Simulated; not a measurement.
In PBE+D3(BJ) (plane waves, PAW), Hf in the hcp (Mg type) structure (P6_3/mmc) relaxes to a = 3.171 Å, c = 5.017 Å. Hf has 12 nearest neighbours from 3.11 Å (anticuboctahedral).

Electronic character: metallic (no gap).

Measured, for comparison: V (Å³/atom) 22.30 [static lattice; 0 K; as given in K. Lejaeghere, V. Van Speybroeck, G. Van Oost et al., Critical reviews in solid state and materials sciences (2013), arXiv:1204.2733] against 21.84. The calculation is for a static lattice.

Symmetry was held in the PBE+D3(BJ) relaxation. The run is not spin-polarised. The pairwise dispersion correction was not fitted to metals. Axis ratios of metals converge slowly with the k-mesh, so a and c are less sure than the volume. Scalar-relativistic: spin–orbit coupling is off unless named, which matters more the heavier the elements.

Potentials: the earlier of the program's two PAW sets.
